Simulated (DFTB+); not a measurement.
DFTB+ input (SCC-DFTB): The folder sk holds the Slater-Koster set scc that CP2K ships.

```
Geometry = xyzFormat {
2

N     -0.00000000    -0.00000000    -0.54544247
N      0.00000000     0.00000000     0.54544247
}
Hamiltonian = DFTB {
  SCC = Yes
  SCCTolerance = 1e-8
  MaxSCCIterations = 300
  Charge = 0
  SlaterKosterFiles = Type2FileNames {
    Prefix = "sk/"
    Separator = ""
    Suffix = ".spl"
    LowerCaseTypeName = Yes
  }
  MaxAngularMomentum {
    N = "p"
  }
  Filling = Fermi { Temperature [K] = 0 }
}
ParserOptions { ParserVersion = 14 }
```

Output:

```
|===============================================================================
|
|  DFTB+ development version
|
|  Copyright (C) 2006 - 2025  DFTB+ developers group
|
|===============================================================================
|
|  When publishing results obtained with DFTB+, please cite the following
|  reference:
|
|    Recent Developments in DFTB+, a Software Package for Efficient Atomistic
|    Quantum Mechanical Simulations, J. Phys. Chem. A 129, 5373−5390 (2025).
|    [https://doi.org/10.1021/acs.jpca.5c01146]
|
|  You should also cite additional publications crediting the parametrization
|  data you use. Please consult the documentation of the SK-files for the
|  references.
|
|===============================================================================

Reading input file 'dftb_in.hsd'
Parser version: 14

--------------------------------------------------------------------------------
Reading SK-files:
./sk/nn.spl
Done.

Processed input in HSD format written to 'dftb_pin.hsd'

Starting initialization...
--------------------------------------------------------------------------------
Mode:                        Static calculation
Self consistent charges:     Yes
SCC-tolerance:                 0.100000E-07
Max. scc iterations:                    300
Shell resolved Hubbard:      No
Spin polarisation:           No
Nr. of up electrons:             5.000000
Nr. of down electrons:           5.000000
Periodic boundaries:         No
Electronic solver:           Relatively robust
Mixer:                       Broyden mixer
Mixing parameter:                  0.200000
Nr. of chrg. vec. in memory:            300
Max. SCC-cycles:                        300
Electronic temperature:              0.100000E-07 H      0.272114E-06 eV
Initial charges:             Set automatically (system chrg:   0.000E+00)
Included shells:             N:  s, p
Extra options:
                             Mulliken analysis

--------------------------------------------------------------------------------

***  Geometry step: 0

 iSCC Total electronic   Diff electronic      SCC error
>> Charges saved for restart in charges.bin
    1   -0.51848607E+01    0.00000000E+00    0.17763568E-14

Total Energy:                       -4.7635504224 H         -129.6228 eV
Extrapolated to 0K:                 -4.7635504224 H         -129.6228 eV
Total Mermin free energy:           -4.7635504224 H         -129.6228 eV
Force related energy:               -4.7635504224 H         -129.6228 eV

 Fermi distribution function

Calculation with static geometry

********************************************************************************
 iSCC Total electronic   Diff electronic      SCC error
    1   -0.51848607E+01    0.00000000E+00    0.17763568E-14
********************************************************************************

 Total charge:    -0.00000000

 Atomic gross charges (e)
 Atom           Charge
    1      -0.00000000
    2       0.00000000

Nr. of electrons (up):     10.00000000
Atom populations (up)
 Atom       Population
    1       5.00000000
    2       5.00000000

l-shell populations (up)
 Atom Sh.   l       Population
    1   1   0       1.63420227
    1   2   1       3.36579773
    2   1   0       1.63420227
    2   2   1       3.36579773

Orbital populations (up)
 Atom Sh.   l   m       Population  Label
    1   1   0   0       1.63420227  s
    1   2   1  -1       1.00000000  p_y
    1   2   1   0       1.36579773  p_z
    1   2   1   1       1.00000000  p_x
    2   1   0   0       1.63420227  s
    2   2   1  -1       1.00000000  p_y
    2   2   1   0       1.36579773  p_z
    2   2   1   1       1.00000000  p_x

Fermi level:                        -0.1929971796 H           -5.2517 eV
Band energy:                        -5.1848606714 H         -141.0872 eV
TS:                                  0.0000000000 H            0.0000 eV
Band free energy (E-TS):            -5.1848606714 H         -141.0872 eV
Extrapolated E(0K):                 -5.1848606714 H         -141.0872 eV
Input / Output electrons (q):     10.0000000000     10.0000000000

Energy H0:                          -5.1848606714 H         -141.0872 eV
Energy SCC:                          0.0000000000 H            0.0000 eV
Total Electronic energy:            -5.1848606714 H         -141.0872 eV
Repulsive energy:                    0.4213102491 H           11.4644 eV
Total energy:                       -4.7635504224 H         -129.6228 eV
Extrapolated to 0:                  -4.7635504224 H         -129.6228 eV
Total Mermin free energy:           -4.7635504224 H         -129.6228 eV
Force related energy:               -4.7635504224 H         -129.6228 eV

Non-constrained calculation

SCC converged

Dipole moment:    0.00000000    0.00000000    0.00000000 au
Dipole moment:    0.00000000    0.00000000    0.00000000 Debye
```
